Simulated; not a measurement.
# Ladder of methods for the band gap of chalcopyrite AgAlS2

Reference value: 3.6 eV (measured, temperature not stated, not corrected to a static lattice, direct or pseudo-direct at Γ; as tabulated in Ghosh et al. (2024), arXiv:2401.16805).

```tsv
level (code)	value (eV)	cell (Å³/atom)	difference (eV)
LDA	1.82	20.06	-1.78
r²SCAN+rVV10	2.50	20.96	-1.10
HSE06	3.11	20.68	-0.49
PBE0	3.80	20.68	+0.20
r²SCAN0	4.14	20.68	+0.54
```

Once the reference is moved by up to 0.25 eV (a margin picked here for doubts on the reference and the settings, and for temperature and zero-point motion) and values within 0.03 eV count as equal, the nearest can be PBE0 (+0.20 eV) or HSE06 (-0.49 eV). Among them LDA (-1.78 eV) misses by most.

Semilocal Kohn–Sham gaps run low as a rule, and all computed gaps are for a static lattice, while measured ones hold electron–phonon shifts unless said otherwise. Spin–orbit coupling is included only where a level's name says +SOC; with heavier elements it mostly lowers gaps and can invert bands.  Values are at the PBEsol cell; LDA at the level's own relaxed cell; r²SCAN+rVV10 at the level's own equilibrium cell. Cutoffs and k meshes differ between the levels. The program's density-functional and Hartree–Fock values are scalar-relativistic unless marked +SOC, with PAW data made under PBE.

Differences are worked out from the printed values.

The program is an electronic-structure code.
